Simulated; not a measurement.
# CHSi (doublet): from Hartree-Fock to the top rungs at scale of all distances = 1.312, 6-31G

How much of the correlation energy of CHSi (doublet) does each wave-function method recover here?

The runs use an electronic-structure code, Gaussian basis; 6-31G, core rule «outside noble gas», up to 6 orbitals frozen.

To be run: UHF; CCSD(T) on ROHF; CCSD(T) on UHF; BCCD(T) on ROHF; CISD; CCSDT(Q) on ROHF; CCSDT(Q) on UHF; CISDTQ; CCSDTQ on ROHF; CASSCF and MRCISD+Q, 3 electrons in 3 orbitals; CASSCF and NEVPT2, 3 electrons in 3 orbitals; CASSCF and MRCISD+Q, 9 electrons in 9 orbitals; CASSCF and NEVPT4(SD), 9 electrons in 9 orbitals; CASSCF and NEVPT2, 9 electrons in 9 orbitals; Full CI; Full CI in the symmetry of the determinant.

24 further runs of the same task are left out: 2 for a known fault of the program, 18 that didn't finish, 4 set aside as unsound or not needed.

**1. What is computed**

The geometry derives from a PBE0/def2-TZVP stationary point (not a proven minimum). All distances are scaled together.

3 atoms, charge 0, spin multiplicity 2.

Atoms are counted from 1 here; the program's logs count them from 0.

No contacts short enough for the rule that draws bonds.

In the tables R marks a restricted open-shell determinant and U an unrestricted one; 'pair' is the active space of 3 electrons in 3 orbitals; 'valence' is the active space of 9 electrons in 9 orbitals; energies count from the table's Hartree-Fock row.

**2. UHF**

The input, in.yaml:

```yaml
crystal:
  periodic: [false, false, false]
  atoms:
    - {symbol: Si, position_ang: [0.000000, 0.000000, 0.099160]}
    - {symbol: C, position_ang: [0.000000, 0.000000, -2.165707]}
    - {symbol: H, position_ang: [0.000000, 0.000000, 2.066547]}
basis:
  gaussian: {orbitals: 6-31G}
magnetization: {spin_polarized: true, initial_magnetization: 1}
hamiltonian: {xc: hf}
output: {orbitals: {seedname: orbitals}}
```

Started as:

```bash
dft run in.yaml --threads 1 --pin off --events-out ev --progress --plain --max-ram 2393MiB
```

The program printed:

```text
Functional definition: HF
  name "HF"
  cite "Fock, Z. Phys. 61, 126 (1930) doi:10.1007/BF01340294"
  parent pbe
  exchange = exact_x
  correlation = 0
299 factors; integrals over basis functions are off by at most 1.8e-4 eV
mean field evaluation 1: about -8896.7492 eV, gradient 4.4e0 eV
mean field evaluation 2: about -8896.7499 eV, gradient 4.4e0 eV
mean field evaluation 4: about -8897.2498 eV, gradient 3.1e0 eV
mean field evaluation 8: about -8897.4480 eV, gradient 2.8e0 eV
mean field evaluation 16: about -8899.6722 eV, gradient 7.9e-3 eV
mean field evaluation 32: about -8897.8242 eV, gradient 3.1e0 eV
mean field evaluation 64: about -8898.4345 eV, gradient 1.5e-1 eV
mean field evaluation 96: about -8898.4348 eV, gradient 1.1e-1 eV
mean field evaluation 128: about -8893.1132 eV, gradient 3.5e0 eV
mean field evaluation 160: about -8896.4760 eV, gradient 3.4e0 eV
mean field evaluation 192: about -8896.9956 eV, gradient 8.5e-5 eV
mean field evaluation 224: about -8897.2942 eV, gradient 3.7e0 eV
mean field -8899.67223680 eV, -327.0569222879 hartree, gradient 4.8e-5 eV, S^2 2.256185; 11 other end points of the search recorded, 0 dependent functions left out
reference -8899.67223680 eV, -327.0569222879 hartree; 11, 10 occupied and 13, 14 virtual orbitals, 299 factors
Total energy: -8899.67223680 eV, -327.0569222879 hartree
```

Run time: 0.69 s. Hardware: 1 thread of Arm Neoverse V1, shared host.

From the report: ⟨S²⟩ of the determinant 2.256 (pure doublet: 0.75). The determinant is far from a pure spin state, so its energy mixes those of several spin states (harmless only where they are near-degenerate, as at dissociation).

**3. CCSD(T) on ROHF**

in.yaml: that of step 2 with these lines changed.

```diff
@@ -8,4 +8,3 @@
   gaussian: {orbitals: 6-31G}
-magnetization: {spin_polarized: true, initial_magnetization: 1}
-hamiltonian: {xc: hf}
-output: {orbitals: {seedname: orbitals}}
+magnetization: {spin_polarized: false, initial_magnetization: 1}
+correlation: {method: ccsd_t, electrons: outside_noble_gas}
```

The command is unchanged.

The program printed (excerpt; [...] marks lines left out):

```text
Functional definition: HF
  name "HF"
  cite "Fock, Z. Phys. 61, 126 (1930) doi:10.1007/BF01340294"
  parent pbe
[...]
299 factors; integrals over basis functions are off by at most 1.8e-4 eV
[...]
mean field -8897.52843377 eV, -326.9781389795 hartree, gradient 1.6e-6 eV, S^2 0.750000; 20 other end points of the search recorded, 0 dependent functions left out
[...]
determinant -8897.52843377 eV, -326.9781389795 hartree, with singles and doubles -8902.71749849 eV, -327.1688335910 hartree
determinant -8897.39248331 eV, -326.9731428924 hartree, with singles and doubles -8902.59357788 eV, -327.1642795926 hartree
determinant -8896.99029842 eV, -326.9583628703 hartree, with singles and doubles -8902.64920297 eV, -327.1663237769 hartree
determinant -8896.41510539 eV, -326.9372249164 hartree, with singles and doubles -8900.24799959 eV, -327.0780811803 hartree
[...]
determinant -8897.39248331 eV, -326.9731428924 hartree, with singles and doubles -8902.73090351 eV, -327.1693262164 hartree
determinant -8896.99029842 eV, -326.9583628703 hartree, with singles and doubles -8902.68055727 eV, -327.1674760260 hartree
unrestricted determinant -8899.67223680 eV, -327.0569222879 hartree, S^2 2.2562
6 core orbitals not correlated: weight in the atoms' cores, before any rotation towards them, 1.000 or more for the frozen orbitals, at most 0.000 for the correlated occupied ones
reference -8896.99029842 eV, -326.9583628703 hartree; 5, 4 occupied and 13, 14 virtual orbitals, 299 factors
second order -4.81956092 eV of doubles, -0.00433381 eV of singles
cycle   1  -4.66100066 eV  change   -4.3e-1 eV  update   1.6e-1
[...]
cycle  21  -5.69025904 eV  change   -4.9e-6 eV  update   6.8e-6
perturbative correction -0.51591450 eV, -0.0189595082 hartree
WARN: these amplitudes may be one of several solutions (largest doubles amplitude 0.30, level shift 1.86 eV)
Total energy: -8903.19647196 eV, -327.1864355412 hartree
```

It took 3.2 s on 1 thread of Arm Neoverse V1, shared host.

From the report: correlation -6.2062 eV; T1 0.099; largest double amplitude 0.30. The report flags that the cluster equations may have other roots.

**4. CCSD(T) on UHF**

in.yaml: that of step 3 with these lines changed.

```diff
@@ -8,3 +8,3 @@
   gaussian: {orbitals: 6-31G}
-magnetization: {spin_polarized: false, initial_magnetization: 1}
+magnetization: {spin_polarized: true, initial_magnetization: 1}
 correlation: {method: ccsd_t, electrons: outside_noble_gas}
```

Same command.

The program printed (excerpt; [...] marks lines left out):

```text
Functional definition: HF
  name "HF"
  cite "Fock, Z. Phys. 61, 126 (1930) doi:10.1007/BF01340294"
  parent pbe
[...]
299 factors; integrals over basis functions are off by at most 1.8e-4 eV
[...]
mean field -8899.67223680 eV, -327.0569222879 hartree, gradient 1.7e-6 eV, S^2 2.256183; 33 other end points of the search recorded, 0 dependent functions left out
determinant -8899.67223680 eV, -327.0569222879 hartree, with singles and doubles -8902.67979253 eV, -327.1674479225 hartree
determinant -8899.14179041 eV, -327.0374287425 hartree, with singles and doubles -8902.40783355 eV, -327.1574536141 hartree
determinant -8898.63126754 eV, -327.0186673733 hartree, with singles and doubles -8902.53866236 eV, -327.1622614843 hartree
determinant -8898.59142602 eV, -327.0172032244 hartree, with singles and doubles -8901.06150886 eV, -327.1079770943 hartree
[...]
determinant -8896.99562874 eV, -326.9585587558 hartree, with singles and doubles -8902.64244558 eV, -327.1660754473 hartree
determinant -8896.99562874 eV, -326.9585587558 hartree, with singles and doubles -8902.67689935 eV, -327.1673415999 hartree
6 core orbitals not correlated: weight in the atoms' cores, before any rotation towards them, 1.000 or more for the frozen orbitals, at most 0.000 for the correlated occupied ones
reference -8899.67223680 eV, -327.0569222879 hartree; 5, 4 occupied and 13, 14 virtual orbitals, 299 factors
second order -1.79939072 eV of doubles, -0.00000000 eV of singles
cycle   1  -3.11586192 eV  change    5.3e-6 eV  update   5.6e-6
[...]
cycle   6  -3.11582900 eV  change    3.9e-6 eV  update   1.1e-6
perturbative correction -0.20938918 eV, -0.0076949103 hartree
WARN: the results are in doubt because among natural orbitals full CI differs from the method by -0.126 eV
Total energy: -8902.99745497 eV, -327.1791218018 hartree
In doubt: among natural orbitals full CI differs from the method by -0.126 eV
```

Run time: 4.3 s. Hardware: 1 thread of Arm Neoverse V1, shared host.

From the report: ⟨S²⟩ of the determinant 2.256 (pure doublet: 0.75); correlation -3.3252 eV; T1 0.107; largest double amplitude 0.25. The determinant is far from a pure spin state, so its energy mixes those of several spin states (harmless only where they are near-degenerate, as at dissociation). Mind the lines of doubt at the end of the log.

**5. BCCD(T) on ROHF**

in.yaml: that of step 4 with these lines changed.

```diff
@@ -8,3 +8,3 @@
   gaussian: {orbitals: 6-31G}
-magnetization: {spin_polarized: true, initial_magnetization: 1}
-correlation: {method: ccsd_t, electrons: outside_noble_gas}
+magnetization: {spin_polarized: false, initial_magnetization: 1}
+correlation: {method: bccd_t, electrons: outside_noble_gas}
```

Same command.

The program printed (excerpt; [...] marks lines left out):

```text
Functional definition: HF
  name "HF"
  cite "Fock, Z. Phys. 61, 126 (1930) doi:10.1007/BF01340294"
  parent pbe
[...]
299 factors; integrals over basis functions are off by at most 1.8e-4 eV
[...]
mean field -8897.52843377 eV, -326.9781389795 hartree, gradient 1.6e-6 eV, S^2 0.750000; 20 other end points of the search recorded, 0 dependent functions left out
[...]
determinant -8897.52843377 eV, -326.9781389795 hartree, with singles and doubles -8902.71749849 eV, -327.1688335910 hartree
determinant -8897.39248331 eV, -326.9731428924 hartree, with singles and doubles -8902.59357788 eV, -327.1642795926 hartree
determinant -8896.99029842 eV, -326.9583628703 hartree, with singles and doubles -8902.64920297 eV, -327.1663237769 hartree
determinant -8896.41510539 eV, -326.9372249164 hartree, with singles and doubles -8900.24799959 eV, -327.0780811803 hartree
[...]
determinant -8897.39248331 eV, -326.9731428924 hartree, with singles and doubles -8902.73090351 eV, -327.1693262164 hartree
determinant -8896.99029842 eV, -326.9583628703 hartree, with singles and doubles -8902.68055727 eV, -327.1674760260 hartree
unrestricted determinant -8899.67223680 eV, -327.0569222879 hartree, S^2 2.2562
6 core orbitals not correlated: weight in the atoms' cores, before any rotation towards them, 1.000 or more for the frozen orbitals, at most 0.000 for the correlated occupied ones
reference -8896.99029842 eV, -326.9583628703 hartree; 5, 4 occupied and 13, 14 virtual orbitals, 299 factors
second order -4.81956092 eV of doubles, -0.00433381 eV of singles
cycle   1  -5.36331723 eV  change    3.3e-1 eV  update   1.1e-1
[...]
cycle  27  -5.69054873 eV  change    1.3e-6 eV  update   2.1e-6
perturbative correction -0.39034835 eV, -0.0143450372 hartree
WARN: the results are in doubt because among natural orbitals full CI differs from the method by -0.097 eV
Total energy: -8903.07119550 eV, -327.1818317162 hartree
In doubt: among natural orbitals full CI differs from the method by -0.097 eV
```

It took 3.5 s on 1 thread of Arm Neoverse V1, shared host.

From the report: correlation -6.0809 eV; largest double amplitude 0.25. The program marks this result as in doubt; its last lines say why.

**6. CISD**

in.yaml: that of step 5 with these lines changed.

```diff
@@ -9,2 +9,2 @@
 magnetization: {spin_polarized: false, initial_magnetization: 1}
-correlation: {method: bccd_t, electrons: outside_noble_gas}
+correlation: {active_space: {ras: {orbitals: [4, 1, 13], electrons: 9, max_holes: 2, max_particles: 2}, fixed_orbitals: true}}
```

Launched as before.

The program printed (excerpt; [...] marks lines left out):

```text
Functional definition: HF
  name "HF"
  cite "Fock, Z. Phys. 61, 126 (1930) doi:10.1007/BF01340294"
  parent pbe
[...]
299 factors; integrals over basis functions are off by at most 1.8e-4 eV
[...]
mean field -8897.52843377 eV, -326.9781389795 hartree, gradient 1.6e-6 eV, S^2 0.750000; 15 other end points of the search recorded, 0 dependent functions left out
reference -8897.52843377 eV, -326.9781389795 hartree; 11, 10 occupied and 13, 14 virtual orbitals, 299 factors
state -8902.00632342 eV, -327.1426983892 hartree
Total energy: -8902.00632342 eV, -327.1426983892 hartree
```

Wall time 1.1 s (1 thread of Arm Neoverse V1, shared host).

From the report: 2,264 determinants.

**7. CCSDT(Q) on ROHF**

in.yaml: that of step 6 with these lines changed.

```diff
@@ -9,2 +9,2 @@
 magnetization: {spin_polarized: false, initial_magnetization: 1}
-correlation: {active_space: {ras: {orbitals: [4, 1, 13], electrons: 9, max_holes: 2, max_particles: 2}, fixed_orbitals: true}}
+correlation: {method: ccsdt_q, electrons: outside_noble_gas}
```

Same command.

The program printed (excerpt; [...] marks lines left out):

```text
Functional definition: HF
  name "HF"
  cite "Fock, Z. Phys. 61, 126 (1930) doi:10.1007/BF01340294"
  parent pbe
[...]
505 factors; integrals over basis functions are off by at most 5.5e-8 eV
[...]
mean field -8897.52848620 eV, -326.9781409065 hartree, gradient 1.6e-6 eV, S^2 0.750000; 23 other end points of the search recorded, 0 dependent functions left out
[...]
determinant -8897.52848620 eV, -326.9781409065 hartree, with singles and doubles -8902.71756028 eV, -327.1688358615 hartree
determinant -8897.39256114 eV, -326.9731457525 hartree, with singles and doubles -8902.59364619 eV, -327.1642821027 hartree
determinant -8896.99037402 eV, -326.9583656487 hartree, with singles and doubles -8902.64926137 eV, -327.1663259228 hartree
determinant -8896.41520938 eV, -326.9372287379 hartree, with singles and doubles -8900.24809513 eV, -327.0780846912 hartree
[...]
determinant -8897.39256114 eV, -326.9731457525 hartree, with singles and doubles -8902.73096660 eV, -327.1693285346 hartree
determinant -8896.99037402 eV, -326.9583656487 hartree, with singles and doubles -8902.68061466 eV, -327.1674781350 hartree
[...]
unrestricted determinant -8899.67233738 eV, -327.0569259841 hartree, S^2 2.2562
6 core orbitals not correlated: weight in the atoms' cores, before any rotation towards them, 1.000 or more for the frozen orbitals, at most 0.000 for the correlated occupied ones
reference -8896.99037402 eV, -326.9583656487 hartree; 5, 4 occupied and 13, 14 virtual orbitals, 505 factors
second order -4.81964440 eV of doubles, -0.00433351 eV of singles
cycle   1  -4.66102874 eV  change   -4.3e-1 eV  update   1.8e-1
[...]
cycle  32  -6.15495763 eV  change   -7.6e-8 eV  update   8.0e-7
perturbative correction -0.13219083 eV, -0.0048579233 hartree
WARN: these amplitudes may be one of several solutions (largest doubles amplitude 0.34, level shift 1.86 eV)
Total energy: -8903.27752249 eV, -327.1894140931 hartree
```

It took 8 s on 1 thread of Arm Neoverse V1, shared host.

From the report: correlation -6.2871 eV; T1 0.094; largest double amplitude 0.34. The report flags that the cluster equations may have other roots.

**8. CCSDT(Q) on UHF**

in.yaml: that of step 7 with these lines changed.

```diff
@@ -8,3 +8,3 @@
   gaussian: {orbitals: 6-31G}
-magnetization: {spin_polarized: false, initial_magnetization: 1}
+magnetization: {spin_polarized: true, initial_magnetization: 1}
 correlation: {method: ccsdt_q, electrons: outside_noble_gas}
```

Launched as before.

The program printed (excerpt; [...] marks lines left out):

```text
Functional definition: HF
  name "HF"
  cite "Fock, Z. Phys. 61, 126 (1930) doi:10.1007/BF01340294"
  parent pbe
[...]
505 factors; integrals over basis functions are off by at most 5.5e-8 eV
[...]
mean field -8899.67233738 eV, -327.0569259841 hartree, gradient 1.7e-6 eV, S^2 2.256197; 33 other end points of the search recorded, 0 dependent functions left out
determinant -8899.67233738 eV, -327.0569259841 hartree, with singles and doubles -8902.67985319 eV, -327.1674501515 hartree
determinant -8899.14187557 eV, -327.0374318721 hartree, with singles and doubles -8902.40789306 eV, -327.1574558011 hartree
determinant -8898.63135332 eV, -327.0186705256 hartree, with singles and doubles -8902.53873287 eV, -327.1622640756 hartree
determinant -8898.59148842 eV, -327.0172055175 hartree, with singles and doubles -8901.06153848 eV, -327.1079781831 hartree
[...]
determinant -8897.94688173 eV, -326.9935166587 hartree, with singles and doubles -8902.60624076 eV, -327.1647449447 hartree
determinant -8896.99570405 eV, -326.9585615235 hartree, with singles and doubles -8902.64250075 eV, -327.1660774748 hartree
determinant -8896.99570405 eV, -326.9585615235 hartree, with singles and doubles -8902.67695562 eV, -327.1673436680 hartree
6 core orbitals not correlated: weight in the atoms' cores, before any rotation towards them, 1.000 or more for the frozen orbitals, at most 0.000 for the correlated occupied ones
reference -8899.67233738 eV, -327.0569259841 hartree; 5, 4 occupied and 13, 14 virtual orbitals, 505 factors
second order -1.79939045 eV of doubles, -0.00000000 eV of singles
cycle   1  -2.25031396 eV  change   -4.5e-1 eV  update   1.0e-1
[...]
cycle  38  -3.50145871 eV  change    1.9e-7 eV  update   3.8e-7
perturbative correction -0.06497025 eV, -0.0023876126 hartree
Total energy: -8903.23876634 eV, -327.1879898308 hartree
```

Wall time 9.5 s (1 thread of Arm Neoverse V1, shared host).

From the report: ⟨S²⟩ of the determinant 2.256 (pure doublet: 0.75); correlation -3.5664 eV; T1 0.139; largest double amplitude 0.36. The determinant is far from a pure spin state, so its energy mixes those of several spin states (harmless only where they are near-degenerate, as at dissociation).

**9. CISDTQ**

in.yaml: that of step 8 with these lines changed.

```diff
@@ -8,3 +8,3 @@
   gaussian: {orbitals: 6-31G}
-magnetization: {spin_polarized: true, initial_magnetization: 1}
-correlation: {method: ccsdt_q, electrons: outside_noble_gas}
+magnetization: {spin_polarized: false, initial_magnetization: 1}
+correlation: {active_space: {ras: {orbitals: [4, 1, 13], electrons: 9, max_holes: 4, max_particles: 4}, fixed_orbitals: true}}
```

Same command.

The program printed (excerpt; [...] marks lines left out):

```text
Functional definition: HF
  name "HF"
  cite "Fock, Z. Phys. 61, 126 (1930) doi:10.1007/BF01340294"
  parent pbe
[...]
299 factors; integrals over basis functions are off by at most 1.8e-4 eV
[...]
mean field -8897.52843377 eV, -326.9781389795 hartree, gradient 1.6e-6 eV, S^2 0.750000; 15 other end points of the search recorded, 0 dependent functions left out
reference -8897.52843377 eV, -326.9781389795 hartree; 11, 10 occupied and 13, 14 virtual orbitals, 299 factors
state -8903.12887431 eV, -327.1839513733 hartree
Total energy: -8903.12887431 eV, -327.1839513733 hartree
```

It took 17 s on 1 thread of Arm Neoverse V1, shared host.

From the report: 257,642 determinants.

**10. CCSDTQ on ROHF**

in.yaml: that of step 9 with these lines changed.

```diff
@@ -9,2 +9,2 @@
 magnetization: {spin_polarized: false, initial_magnetization: 1}
-correlation: {active_space: {ras: {orbitals: [4, 1, 13], electrons: 9, max_holes: 4, max_particles: 4}, fixed_orbitals: true}}
+correlation: {method: ccsdtq, electrons: outside_noble_gas}
```

Launched as before.

The program printed (excerpt; [...] marks lines left out):

```text
Functional definition: HF
  name "HF"
  cite "Fock, Z. Phys. 61, 126 (1930) doi:10.1007/BF01340294"
  parent pbe
[...]
505 factors; integrals over basis functions are off by at most 5.5e-8 eV
[...]
mean field -8897.52848620 eV, -326.9781409065 hartree, gradient 1.6e-6 eV, S^2 0.750000; 23 other end points of the search recorded, 0 dependent functions left out
[...]
determinant -8897.52848620 eV, -326.9781409065 hartree, with singles and doubles -8902.71756028 eV, -327.1688358615 hartree
determinant -8897.39256114 eV, -326.9731457525 hartree, with singles and doubles -8902.59364619 eV, -327.1642821027 hartree
determinant -8896.99037402 eV, -326.9583656487 hartree, with singles and doubles -8902.64926137 eV, -327.1663259228 hartree
determinant -8896.41520938 eV, -326.9372287379 hartree, with singles and doubles -8900.24809513 eV, -327.0780846912 hartree
[...]
determinant -8897.52848620 eV, -326.9781409065 hartree, with singles and doubles -8902.75410859 eV, -327.1701789872 hartree
determinant -8897.39256114 eV, -326.9731457525 hartree, with singles and doubles -8902.73096660 eV, -327.1693285346 hartree
determinant -8896.99037402 eV, -326.9583656487 hartree, with singles and doubles -8902.68061466 eV, -327.1674781350 hartree
[...]
unrestricted determinant -8899.67233738 eV, -327.0569259841 hartree, S^2 2.2562
6 core orbitals not correlated: weight in the atoms' cores, before any rotation towards them, 1.000 or more for the frozen orbitals, at most 0.000 for the correlated occupied ones
reference -8896.99037402 eV, -326.9583656487 hartree; 5, 4 occupied and 13, 14 virtual orbitals, 505 factors
second order -4.81964440 eV of doubles, -0.00433351 eV of singles
cycle   1  -4.66102874 eV  change   -4.3e-1 eV  update   1.8e-1
[...]
cycle  40  -6.25776617 eV  change   -2.6e-8 eV  update   2.7e-7
WARN: these amplitudes may be one of several solutions (largest doubles amplitude 0.35, level shift 1.86 eV)
Total energy: -8903.24814020 eV, -327.1883343139 hartree
```

Run time: 64 s. Hardware: 1 thread of Arm Neoverse V1, shared host; peak memory 0.32 GiB.

From the report: correlation -6.2578 eV; T1 0.095; largest double amplitude 0.35. The report flags that the cluster equations may have other roots.

[end of part 1 of 2]
